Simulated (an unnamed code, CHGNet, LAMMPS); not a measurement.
## Elastic constant C11 of diamond: levels of theory against measurement

Reference value: 1081 GPa (measured, low temperature, no zero-point or thermal correction; as tabulated in Tanner et al. (2021), arXiv:2110.11888).

```json
[
 {"level (code)": "CHGNet-r²SCAN (CHGNet)", "value (GPa)": "670", "cell (Å³/atom)": "5.64", "difference (%)": "-38"},
 {"level (code)": "LDA (unnamed code)", "value (GPa)": "1105", "cell (Å³/atom)": "5.51", "difference (%)": "+2.2"},
 {"level (code)": "PBE (unnamed code)", "value (GPa)": "1051", "cell (Å³/atom)": "5.70", "difference (%)": "-2.8"},
 {"level (code)": "r²SCAN (unnamed code)", "value (GPa)": "1112", "cell (Å³/atom)": "5.64", "difference (%)": "+2.9"}
]
```

Nearest, and too close to rank with a margin of 5.0 % (twice that across the reference) picked here for doubts on the reference and the settings, and for temperature and zero-point motion: LDA (+2.2 %), PBE (-2.8 %), r²SCAN (+2.9 %). CHGNet-r²SCAN (-38 %) lies farthest from it. Within 10 %: LDA, PBE, r²SCAN.

The reference has no zero-point or thermal correction, while the calculations are for a static lattice, so the differences are not the levels' errors alone.  Each level is taken at its own relaxed cell. Cutoffs differ between the levels. The unnamed code's density-functional and Hartree–Fock values are scalar-relativistic unless marked +SOC, with PAW data made under PBE.

Machine-learned potentials (CHGNet-r²SCAN) are trained on DFT data, which may include these solids.

Differences are worked out from the printed values.

The unnamed code is an electronic-structure program.
